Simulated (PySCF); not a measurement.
**NH3: NMR shifts at several levels of theory**

Aim: compute the NMR shifts of NH3 (`N`) at several levels, and see how far they spread and what each costs.

Computed with PySCF 2.14.0, with density-fitted response routines of our own, on a single molecule in the gas phase. Atoms are numbered from 0 throughout.

**Measured values to compare with.**

From G. L. Stoychev, PhD thesis, Univ. Bonn 2021 (Stoychev, Auer, Izsak, Neese, JCTC 2018, 14, 619), for the gas: 1H shielding of H1, H2, H3 30.68 ppm; 15N shielding of N0 264.5 ppm.

The runs below are set against these values where they give the same quantity.

## (1) The starting structure

4 atoms, charge 0, multiplicity 1; geometry from: MMFF94s.

Bonds of the start (Å): N0–H1 1.02, N0–H2 1.02, N0–H3 1.02.

## (2) Optimising the geometry at PBE0-D3(BJ)/def2-SVP

The job: settings as JSON, then the geometry in Å.

```
{"job": {"xc": "PBE0", "basis": "def2-SVP", "d3": "d3bj", "grid": 1, "kind": "geom"}, "charge": 0, "multiplicity": 1}
N      0.000984    -0.004153     0.295564
H     -0.578751    -0.739142    -0.107001
H     -0.352468     0.872500    -0.085109
H      0.930235    -0.129204    -0.103455
```

The run is started by

```bash
OMP_NUM_THREADS=1 python probes_run.py task.json out
```

The driver reads the jobs from task.json and runs them one after another.

The log of the run:

```text
step   0  E = -56.44132429  max force = 0.002099
step   1  E = -56.44134604  max force = 0.000546
step   2  E = -56.44134715  max force = 0.000271
optimisation converged
```

Run time: 0.9 s. Hardware: 1 thread, shared host.

Relaxation path:

| step | energy from step 0 (eV) | largest force component (eV/Å) |
| --- | --- | --- |
| 0 | 0.0000 | 0.1079 |
| 1 | -0.0006 | 0.0281 |
| 2 | -0.0006 | 0.0139 |

Distances of close pairs at the start and the end, largest changes first:

| bond | before (Å) | after (Å) | change (Å) |
| --- | --- | --- | --- |
| N0–H3 | 1.019 | 1.020 | +0.001 |
| N0–H1 | 1.019 | 1.020 | +0.001 |
| N0–H2 | 1.019 | 1.020 | +0.001 |

The next job starts from the end point, and lists it.

| at the end point | value |
| --- | --- |
| point group (found at 0.08 Å tolerance) | C3v |
| rotational constants (GHz, main isotopes) | 292.0, 292.0, 190.8 |
| dipole moment (D) | 1.79 |

## (3) Nuclear shieldings: HF/pcSseg-2

The job: settings as JSON, then the geometry in Å.

```
{"job": {"kind": "nmr", "xc": "HF", "basis": "pcSseg-2", "pop": false}, "charge": 0, "multiplicity": 1}
N      0.004882    -0.004355     0.303073
H      0.078569    -0.931059    -0.115780
H     -0.849338     0.398106    -0.081591
H      0.765859     0.537376    -0.105697
```

Level: GIAO HF/pcSseg-2 NMR shielding, non-relativistic, gas phase.

The log of the run:

```text
final grid: 27112 points
cycle   1  E = -56.2048005714  dE = -1.713e-01  |g| = 2.390e-01  |ddm| = 1.078e+00
cycle   2  E = -56.2170644061  dE = -1.226e-02  |g| = 7.921e-02  |ddm| = 1.837e-01
cycle   3  E = -56.2182705808  dE = -1.206e-03  |g| = 2.400e-02  |ddm| = 4.556e-02
cycle   4  E = -56.2184273467  dE = -1.568e-04  |g| = 5.781e-03  |ddm| = 1.585e-02
cycle   5  E = -56.2184435125  dE = -1.617e-05  |g| = 1.214e-03  |ddm| = 5.760e-03
cycle   6  E = -56.2184449096  dE = -1.397e-06  |g| = 3.393e-04  |ddm| = 2.069e-03
cycle   7  E = -56.2184450274  dE = -1.177e-07  |g| = 5.342e-05  |ddm| = 6.774e-04
cycle   8  E = -56.2184450297  dE = -2.316e-09  |g| = 4.510e-06  |ddm| = 1.602e-04
cycle   9  E = -56.2184450297  dE = -1.027e-11  |g| = 5.110e-07  |ddm| = 1.837e-05
converged SCF energy = -56.2184450297

GIAO shielding tensors (ppm)
atom      isotropic    diamagn.    paramagn.     s11        s22        s33       span
  0 N      260.746     312.664     -51.919    235.412    273.411    273.414     38.003
  1 H       31.417      31.162       0.255     25.569     26.470     42.212     16.643
  2 H       31.417      31.162       0.254     25.569     26.470     42.212     16.643
  3 H       31.417      31.162       0.255     25.569     26.470     42.212     16.643
```

It took 0.3 s on 1 thread, shared host.

Shifts follow as δ = σ(reference) − σ, with reference shieldings (ppm) from runs at the same level and on the same kind of geometry: 1H TMS 31.68, 15N NH3 260.7. The references are single molecules in the gas phase, so shifts against H2O, NH3, PH3, H3PO4 or CFCl3 are not on the usual liquid scales and can be off by tens of ppm. This molecule is itself the reference for 15N, where its shift is zero by definition. Atoms listed in one row are averaged.

| atoms | environment | σ (ppm) | δ (ppm) | measured |
| --- | --- | --- | --- | --- |
| H1, H2, H3 | hydrogen on a nitrogen | 31.42 | 0.27 | 30.68 (σ) |
| N0 | nitrogen bonded to 3 H | 260.7 | 0.0 | 264.5 (σ) |

Sources of the measured values: gas; G. L. Stoychev, PhD thesis, Univ. Bonn 2021 (Stoychev, Auer, Izsak, Neese, JCTC 2018, 14, 619). (σ) marks an absolute shielding.

## (4) Shielding tensors: LDA/pcSseg-2

The job: settings as JSON, then the geometry in Å.

```
{"job": {"kind": "nmr", "xc": "LDA", "basis": "pcSseg-2", "pop": false}, "charge": 0, "multiplicity": 1}
N      0.004882    -0.004355     0.303073
H      0.078569    -0.931059    -0.115780
H     -0.849338     0.398106    -0.081591
H      0.765859     0.537376    -0.105697
```

Level: GIAO LDA/pcSseg-2 NMR shielding, non-relativistic, gas phase.

The log of the run:

```text
coarse grid: 2928 points
cycle   1  E = -56.0514662996  dE = -6.542e-02  |g| = 4.927e-01  |ddm| = 1.092e+00
cycle   2  E = -55.9018719293  dE =  1.496e-01  |g| = 9.487e-01  |ddm| = 9.130e-01
cycle   3  E = -56.1048619424  dE = -2.030e-01  |g| = 2.342e-02  |ddm| = 6.421e-01
cycle   4  E = -56.1049842087  dE = -1.223e-04  |g| = 6.460e-03  |ddm| = 1.931e-02
cycle   5  E = -56.1049920471  dE = -7.838e-06  |g| = 7.363e-04  |ddm| = 8.101e-03
final grid: 27112 points
cycle   6  E = -56.1042420054  dE = -2.356e-05  |g| = 3.302e-03  |ddm| = 1.055e-02
cycle   7  E = -56.1042370433  dE =  4.962e-06  |g| = 5.911e-03  |ddm| = 3.827e-03
cycle   8  E = -56.1042440526  dE = -7.009e-06  |g| = 3.496e-04  |ddm| = 2.919e-03
cycle   9  E = -56.1042440747  dE = -2.209e-08  |g| = 2.706e-05  |ddm| = 3.238e-04
cycle  10  E = -56.1042440748  dE = -1.789e-10  |g| = 2.692e-06  |ddm| = 4.011e-05
converged SCF energy = -56.1042440748

GIAO shielding tensors (ppm)
atom      isotropic    diamagn.    paramagn.     s11        s22        s33       span
  0 N      266.675     316.109     -49.433    232.688    283.668    283.670     50.983
  1 H       31.269      31.139       0.130     25.614     26.180     42.014     16.400
  2 H       31.269      31.139       0.130     25.614     26.180     42.014     16.400
  3 H       31.269      31.139       0.130     25.614     26.180     42.014     16.400
```

Wall time 0.9 s (1 thread, shared host).

This run: δ N0 0.0, H1 -0.50 ppm (means over like atoms).

## (5) Nuclear shieldings: PBE/pcSseg-2

The job: settings as JSON, then the geometry in Å.

```
{"job": {"kind": "nmr", "xc": "PBE", "basis": "pcSseg-2", "pop": false}, "charge": 0, "multiplicity": 1}
N      0.004882    -0.004355     0.303073
H      0.078569    -0.931059    -0.115780
H     -0.849338     0.398106    -0.081591
H      0.765859     0.537376    -0.105697
```

Level: GIAO PBE/pcSseg-2 NMR shielding, non-relativistic, gas phase.

The log of the run:

```text
coarse grid: 2928 points
cycle   1  E = -56.4613412101  dE = -6.579e-02  |g| = 4.771e-01  |ddm| = 1.069e+00
cycle   2  E = -56.3259674865  dE =  1.354e-01  |g| = 9.019e-01  |ddm| = 8.800e-01
cycle   3  E = -56.5116417639  dE = -1.857e-01  |g| = 2.164e-02  |ddm| = 6.108e-01
cycle   4  E = -56.5117393423  dE = -9.758e-05  |g| = 5.942e-03  |ddm| = 1.982e-02
cycle   5  E = -56.5117458835  dE = -6.541e-06  |g| = 4.831e-04  |ddm| = 6.468e-03
final grid: 27112 points
cycle   6  E = -56.5123952617  dE = -2.405e-05  |g| = 9.054e-03  |ddm| = 1.258e-02
cycle   7  E = -56.5123549579  dE =  4.030e-05  |g| = 1.663e-02  |ddm| = 1.187e-02
cycle   8  E = -56.5124116264  dE = -5.667e-05  |g| = 3.558e-04  |ddm| = 8.376e-03
cycle   9  E = -56.5124116496  dE = -2.322e-08  |g| = 3.603e-05  |ddm| = 3.902e-04
cycle  10  E = -56.5124116499  dE = -2.934e-10  |g| = 4.323e-06  |ddm| = 4.613e-05
converged SCF energy = -56.5124116499

GIAO shielding tensors (ppm)
atom      isotropic    diamagn.    paramagn.     s11        s22        s33       span
  0 N      261.041     315.030     -53.989    227.538    277.792    277.794     50.256
  1 H       31.634      31.365       0.269     26.113     26.829     41.958     15.845
  2 H       31.634      31.365       0.268     26.113     26.829     41.959     15.845
  3 H       31.634      31.365       0.268     26.113     26.829     41.958     15.845
```

Wall time 1.2 s (1 thread, shared host).

Key values: δ N0 0.0, H1 -0.46 ppm (means over like atoms).

## (6) NMR shieldings: BLYP/pcSseg-2

The job: settings as JSON, then the geometry in Å.

```
{"job": {"kind": "nmr", "xc": "BLYP", "basis": "pcSseg-2", "pop": false}, "charge": 0, "multiplicity": 1}
N      0.004882    -0.004355     0.303073
H      0.078569    -0.931059    -0.115780
H     -0.849338     0.398106    -0.081591
H      0.765859     0.537376    -0.105697
```

With the program's defaults for keys left out, this is: GIAO BLYP/pcSseg-2 NMR shielding, non-relativistic, gas phase.

The log of the run:

```text
coarse grid: 2928 points
cycle   1  E = -56.5064133153  dE = -5.945e-02  |g| = 5.002e-01  |ddm| = 1.073e+00
cycle   2  E = -56.3431696293  dE =  1.632e-01  |g| = 9.730e-01  |ddm| = 9.480e-01
cycle   3  E = -56.5610326181  dE = -2.179e-01  |g| = 2.509e-02  |ddm| = 6.768e-01
cycle   4  E = -56.5611782351  dE = -1.456e-04  |g| = 6.601e-03  |ddm| = 2.052e-02
cycle   5  E = -56.5611864722  dE = -8.237e-06  |g| = 6.572e-04  |ddm| = 7.730e-03
final grid: 27112 points
cycle   6  E = -56.5632644444  dE = -2.328e-05  |g| = 6.295e-03  |ddm| = 1.146e-02
cycle   7  E = -56.5632436968  dE =  2.075e-05  |g| = 1.182e-02  |ddm| = 8.223e-03
cycle   8  E = -56.5632721744  dE = -2.848e-05  |g| = 3.158e-04  |ddm| = 5.985e-03
cycle   9  E = -56.5632721932  dE = -1.881e-08  |g| = 3.959e-05  |ddm| = 3.262e-04
cycle  10  E = -56.5632721936  dE = -3.349e-10  |g| = 6.109e-06  |ddm| = 5.326e-05
converged SCF energy = -56.5632721936

GIAO shielding tensors (ppm)
atom      isotropic    diamagn.    paramagn.     s11        s22        s33       span
  0 N      257.547     313.259     -55.711    223.078    274.781    274.783     51.706
  1 H       31.726      31.429       0.297     26.306     27.045     41.828     15.522
  2 H       31.726      31.430       0.296     26.306     27.044     41.828     15.522
  3 H       31.726      31.430       0.296     26.306     27.045     41.828     15.522
```

Run time: 1.2 s. Hardware: 1 thread, shared host.

In short: δ N0 0.0, H1 -0.35 ppm (means over like atoms).

## (7) NMR shieldings: BP86/pcSseg-2

The job: settings as JSON, then the geometry in Å.

```
{"job": {"kind": "nmr", "xc": "BP86", "basis": "pcSseg-2", "pop": false}, "charge": 0, "multiplicity": 1}
N      0.004882    -0.004355     0.303073
H      0.078569    -0.931059    -0.115780
H     -0.849338     0.398106    -0.081591
H      0.765859     0.537376    -0.105697
```

Method: GIAO BP86/pcSseg-2 NMR shielding, non-relativistic, gas phase.

The log of the run:

```text
coarse grid: 2928 points
cycle   1  E = -56.5377254987  dE = -6.509e-02  |g| = 4.740e-01  |ddm| = 1.069e+00
cycle   2  E = -56.4115819271  dE =  1.261e-01  |g| = 8.831e-01  |ddm| = 8.274e-01
cycle   3  E = -56.5873863941  dE = -1.758e-01  |g| = 2.101e-02  |ddm| = 5.681e-01
cycle   4  E = -56.5874849426  dE = -9.855e-05  |g| = 5.717e-03  |ddm| = 1.646e-02
cycle   5  E = -56.5874908779  dE = -5.935e-06  |g| = 8.814e-04  |ddm| = 7.010e-03
final grid: 27112 points
cycle   6  E = -56.5881370419  dE = -2.857e-05  |g| = 4.403e-03  |ddm| = 1.190e-02
cycle   7  E = -56.5881282428  dE =  8.799e-06  |g| = 7.817e-03  |ddm| = 5.196e-03
cycle   8  E = -56.5881407870  dE = -1.254e-05  |g| = 3.407e-04  |ddm| = 3.801e-03
cycle   9  E = -56.5881408078  dE = -2.082e-08  |g| = 3.362e-05  |ddm| = 3.390e-04
cycle  10  E = -56.5881408080  dE = -2.569e-10  |g| = 3.791e-06  |ddm| = 5.265e-05
converged SCF energy = -56.5881408080

GIAO shielding tensors (ppm)
atom      isotropic    diamagn.    paramagn.     s11        s22        s33       span
  0 N      259.231     314.901     -55.670    226.499    275.595    275.597     49.098
  1 H       31.665      31.401       0.264     26.179     26.945     41.872     15.692
  2 H       31.665      31.402       0.264     26.180     26.945     41.872     15.692
  3 H       31.665      31.402       0.264     26.179     26.945     41.871     15.692
```

It took 1.2 s on 1 thread, shared host.

In short: δ N0 0.0, H1 -0.43 ppm (means over like atoms).

## (8) Shielding tensors: OPBE/pcSseg-2

The job: settings as JSON, then the geometry in Å.

```
{"job": {"kind": "nmr", "xc": "OPBE", "basis": "pcSseg-2", "pop": false}, "charge": 0, "multiplicity": 1}
N      0.004882    -0.004355     0.303073
H      0.078569    -0.931059    -0.115780
H     -0.849338     0.398106    -0.081591
H      0.765859     0.537376    -0.105697
```

With the program's defaults for keys left out, this is: GIAO OPBE/pcSseg-2 NMR shielding, non-relativistic, gas phase.

The log of the run:

```text
coarse grid: 2928 points
cycle   1  E = -56.5203292877  dE = -7.744e-02  |g| = 4.465e-01  |ddm| = 1.070e+00
cycle   2  E = -56.4173852124  dE =  1.029e-01  |g| = 8.001e-01  |ddm| = 8.257e-01
cycle   3  E = -56.5655416275  dE = -1.482e-01  |g| = 1.818e-02  |ddm| = 5.571e-01
cycle   4  E = -56.5655971486  dE = -5.552e-05  |g| = 5.551e-03  |ddm| = 2.583e-02
cycle   5  E = -56.5656026808  dE = -5.532e-06  |g| = 5.150e-04  |ddm| = 4.699e-03
final grid: 27112 points
cycle   6  E = -56.5624500322  dE = -5.767e-05  |g| = 7.175e-03  |ddm| = 1.782e-02
cycle   7  E = -56.5624301150  dE =  1.992e-05  |g| = 1.205e-02  |ddm| = 8.911e-03
cycle   8  E = -56.5624607057  dE = -3.059e-05  |g| = 4.880e-04  |ddm| = 6.289e-03
cycle   9  E = -56.5624607481  dE = -4.236e-08  |g| = 6.408e-05  |ddm| = 5.502e-04
cycle  10  E = -56.5624607489  dE = -8.538e-10  |g| = 5.123e-06  |ddm| = 8.351e-05
converged SCF energy = -56.5624607489

GIAO shielding tensors (ppm)
atom      isotropic    diamagn.    paramagn.     s11        s22        s33       span
  0 N      262.823     317.311     -54.488    230.439    279.014    279.017     48.578
  1 H       31.686      31.344       0.342     26.098     26.878     42.081     15.983
  2 H       31.686      31.344       0.341     26.098     26.878     42.081     15.983
  3 H       31.686      31.344       0.341     26.098     26.878     42.081     15.983
```

Run time: 1.2 s. Hardware: 1 thread, shared host.

Key values: δ N0 0.0, H1 -0.49 ppm (means over like atoms).

(Part 1 of 2 ends here.)
